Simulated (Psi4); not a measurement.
# BLYP/aug-cc-pVTZ run of CO (carbon monoxide)

What is the vertical ionisation energy of CO (carbon monoxide) at BLYP/aug-cc-pVTZ? 

The results are computed with Psi4 1.11.

2 further runs of the same task are left out: 2 set aside as unsound or not needed.

**The experiment to reproduce.**

NIST CCCBDB quotes, for the gas: vertical ionisation energy 14.01 eV; dipole moment 0.11 D.

The runs below are set against these values where they give the same quantity.

## (1) The structure to begin with

The species is CO (2 atoms), meant as a singlet with charge 0. As SMILES, `[C-]#[O+]`. Geometry: relaxed at PBE0-D4/def2-TZVP.

Bond lengths: C1–O2 1.123 Å.

## (2) Energy and forces at BLYP/aug-cc-pVTZ

Contents of calc.dat:

```
memory 1600 mb

molecule m {
  C
  O 1 r2

  r2 = 1.123331
  symmetry c1
}

set basis aug-cc-pVTZ
set puream true
set e_convergence 1e-09
set d_convergence 1e-08
set scf_type pk
set dft_radial_points 99
set dft_spherical_points 590

e_tot, wfn = gradient("blyp", return_wfn=True)
oeprop(wfn, "WIBERG_LOWDIN_INDICES", "QUADRUPOLE", "LOWDIN_CHARGES")
```

Command:

```console
$ psi4 -i calc.dat -o calc.out -n 1
```

calc.out:

```text
[...]
  Running in c1 symmetry.
[...]
  Nuclear repulsion =   22.611773477416719
[...]
  Multiplicity = 1
[...]
  Nalpha       = 7
  Nbeta        = 7
[...]
    Number of basis functions: 92
[...]
   @RKS iter   1:  -113.24185676486989   -3.32397e-01   5.91063e-03 DIIS/ADIIS
[...]
   @RKS iter   9:  -113.34530065870027   -2.19416e-11   4.25941e-09 DIIS
[...]
    Orbital Energies [Eh]
    ---------------------
    Doubly Occupied:
       1A    -18.885530     2A    -10.024705     3A     -1.074149
       4A     -0.514769     5A     -0.432340     6A     -0.432340
       7A     -0.330611
[...]
  @RKS Final Energy:  -113.34530065870027
   => Energetics <=
    Nuclear Repulsion Energy =             22.6117734774167189
    One-Electron Energy =                -198.5315587762509324
    Two-Electron Energy =                  76.4542391311548784
    DFT Exchange-Correlation Energy =     -13.8797544910209396
    Empirical Dispersion Energy =           0.0000000000000000
    VV10 Nonlocal Energy =                  0.0000000000000000
    Total Energy =                       -113.3453006587002676
[...]
  -Total Gradient:
     Atom            X                  Y                   Z
    ------   -----------------  -----------------  -----------------
       1       -0.000000000000    -0.000000000000     0.032751358770
       2       -0.000000000000    -0.000000000000    -0.032751511502
[...]
 Multipole Moments:
 ------------------------------------------------------------------------------------
     Multipole            Electronic (a.u.)      Nuclear  (a.u.)        Total (a.u.)
 ------------------------------------------------------------------------------------
 L = 1.  Multiply by 2.5417464519 to convert [e a0] to [Debye]
 Dipole X            :          0.0000000            0.0000000            0.0000000
 Dipole Y            :          0.0000000            0.0000000            0.0000000
 Dipole Z            :          0.0763109            0.0023137            0.0786245
 Magnitude           :                                                    0.0786245
 L = 2.  Multiply by 1.3450342976 to convert [e a0^2] to [Debye ang]
 Quadrupole XX       :         -7.7182357            0.0000000           -7.7182357
 Quadrupole XY       :         -0.0000000            0.0000000           -0.0000000
[...]
```

Wall time 17 s (1 thread of Intel Xeon Platinum 8259CL at 2.50GHz (Skylake/Cascade Lake), shared host); peak memory 0.66 GiB.

## (3) The doublet cation at the same level

Contents of calc.inp:

```
memory 1.6 GB

molecule geom {
  1 2
  C
  O 1 1.123331
  symmetry c1
  no_reorient
  no_com
}

set {
  reference uks
  puream true
  e_convergence 1e-09
  d_convergence 1e-08
  scf_type pk
  dft_radial_points 99
  dft_spherical_points 590
  maxiter 200
}

result, w = gradient("blyp/aug-cc-pVTZ", return_wfn=True)
oeprop(w, "DIPOLE", "MAYER_INDICES", "QUADRUPOLE", title="BLYP")
```

Command:

```console
$ psi4 calc.inp calc.out -n 1
```

calc.out:

```text
[...]
  Running in c1 symmetry.
[...]
  Nuclear repulsion =   22.611773477416719
[...]
  Multiplicity = 2
[...]
  Nalpha       = 7
  Nbeta        = 6
[...]
    Number of basis functions: 92
[...]
   @UKS iter   1:  -112.73304706485229    1.76413e-01   5.93554e-03 ADIIS/DIIS
[...]
   @UKS iter  11:  -112.83507221396225   -1.00329e-11   2.83298e-09 DIIS
[...]
   @S^2 Observed:                7.597458827E-01
[...]
    Orbital Energies [Eh]
    ---------------------
    Alpha Occupied:
       1A    -19.297903     2A    -10.520596     3A     -1.467176
       4A     -0.897834     5A     -0.809698     6A     -0.809698
       7A     -0.796706
    Alpha Virtual:
       8A     -0.470045     9A     -0.470045    10A     -0.197037
      11A     -0.151341    12A     -0.139002    13A     -0.139002
      14A     -0.078286    15A     -0.044181    16A     -0.044181
      17A     -0.043860    18A     -0.043860    19A     -0.011133
      20A      0.051084    21A      0.062030    22A      0.062030
      23A      0.132596    24A      0.132596    25A      0.139531
[...]
  @UKS Final Energy:  -112.83507221396225
   => Energetics <=
    Nuclear Repulsion Energy =             22.6117734774167189
    One-Electron Energy =                -192.8142794887914988
    Two-Electron Energy =                  70.8966222741760674
    DFT Exchange-Correlation Energy =     -13.5291884767635278
    Empirical Dispersion Energy =           0.0000000000000000
    VV10 Nonlocal Energy =                  0.0000000000000000
    Total Energy =                       -112.8350722139622491
[...]
  -Total Gradient:
     Atom            X                  Y                   Z
    ------   -----------------  -----------------  -----------------
       1        0.000000000000     0.000000000000     0.002010968412
       2       -0.000000000000    -0.000000000000    -0.002011005540
[...]
 Multipole Moments:
 ------------------------------------------------------------------------------------
     Multipole            Electronic (a.u.)      Nuclear  (a.u.)        Total (a.u.)
 ------------------------------------------------------------------------------------
 L = 1.  Multiply by 2.5417464519 to convert [e a0] to [Debye]
 Dipole X            :         -0.0000000            0.0000000           -0.0000000
 Dipole Y            :         -0.0000000            0.0000000           -0.0000000
 Dipole Z            :         -1.0088047            0.0023137           -1.0064910
 Magnitude           :                                                    1.0064910
 L = 2.  Multiply by 1.3450342976 to convert [e a0^2] to [Debye ang]
 Quadrupole XX       :         -5.9417418            0.0000000           -5.9417418
 Quadrupole XY       :         -0.0000000            0.0000000           -0.0000000
[...]
```

It took 18 s on 1 thread of Intel Xeon Platinum 8259CL at 2.50GHz (Skylake/Cascade Lake), shared host; peak memory 0.66 GiB.

## (4) What came out

At BLYP/aug-cc-pVTZ:

| quantity | value |
| --- | --- |
| singlet CO: total energy | -113.34530 Eh |
| singlet CO: dipole moment | 0.20 D |
| singlet CO: HOMO energy | -9.00 eV |
| singlet CO: LUMO energy | -1.90 eV |
| singlet CO: HOMO–LUMO gap | 7.10 eV |
| singlet CO: largest force on an atom | 1.684 eV/Å |
| doublet cation: total energy | -112.83507 Eh |
| doublet cation: HOMO energy (highest over α and β) | -21.68 eV |
| doublet cation: LUMO energy (lowest over α and β) | -18.59 eV |
| doublet cation: ⟨S²⟩ | 0.760 |
| doublet cation: largest force on an atom | 0.103 eV/Å |
| vertical ionisation energy (to the doublet cation) | 13.884 eV |

**Reading.** Removing an electron at fixed nuclei costs 13.88 eV (1340 kJ/mol). The largest force (singlet CO) is 1.68 eV/Å: the shape isn't a stationary point for this species at this level. −ε(HOMO) before ionisation, 9.00 eV, is 4.89 eV below this ionisation energy. The measured vertical value is 14.01 eV (NIST CCCBDB): this level is 0.13 eV (0.9 %) too low. At BLYP/aug-cc-pVTZ: The measured dipole moment is 0.11 D (NIST CCCBDB); the computed value is 0.09 D (82 %) too high.
